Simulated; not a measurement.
**TiPbO3, first-principles data**

TiPbO3:
Space group Pm-3m (No. 221); a = b = c = 3.9226 Å, α = β = γ = 90.00°

| atom | site | symmetry | x | y | z |
|---|---|---|---|---|---|
| Pb | 1a | m-3m | 0.0000 | 0.0000 | 0.0000 |
| Ti | 1b | m-3m | 0.5000 | 0.5000 | 0.5000 |
| O | 3c | 4/mm.m | 0.0000 | 0.5000 | 0.5000 |

Space group Pm-3m (No. 221), cubic perovskite; conventional cell a = 3.923 Å, b = 3.923 Å, c = 3.923 Å, α = 90.00°, β = 90.00°, γ = 90.00°.

Method: the unnamed program at the HSE06 level (PAW). Structure relaxed to zero pressure with the same functional. Other levels are named where they apply.

Cell and energy:

```json
{
  "volume_per_atom": "12.07 Å³",
  "density": "8.34 g/cm³"
}
```

Electronic structure:

```json
{
 "band_gap": "2.72 eV (smallest direct gap 2.73 eV)",
 "valence_band_maximum": "at X",
 "conduction_band_minimum": "at Γ",
 "Gap with spin–orbit coupling": "2.67 eV (at the special points and the edges found without it)"
}
```

Mechanics:

```json
{
  "Bulk modulus (Birch–Murnaghan fit)": "197 GPa",
  "Pressure derivative B′": "4.4"
}
```

Charges:

```json
{
  "bader_charges": "Pb +1.49, Ti +2.43, O -1.30 e"
}
```

Measured values beside these (the calculation is for a static lattice, so differences also hold thermal and zero-point effects unless the basis says static lattice):

| quantity | measured | HSE06 | basis and source |
|---|---|---|---|
| a (Å) | 3.930 | 3.923 | 0 K or low temperature; 0 K; cubic phase extrapolated to 0 K; as given in D. I. Bilc, R. Orlando, R. Shaltaf et al., Physical Review B (2008), arXiv:0805.0753 |

This is a known high-temperature phase of the composition, computed here at zero pressure and temperature. Symmetry was held in the HSE06 relaxation; its stability against distortions is not shown here. No spin polarisation was allowed. The hybrid was solved on a coarse mesh, the path and, where they were found, the r²SCAN edge points; its band edges are the extreme levels among these. Scalar-relativistic: spin–orbit coupling is off unless named, which matters more the heavier the elements.

Potentials: the later of the program's two PAW sets.
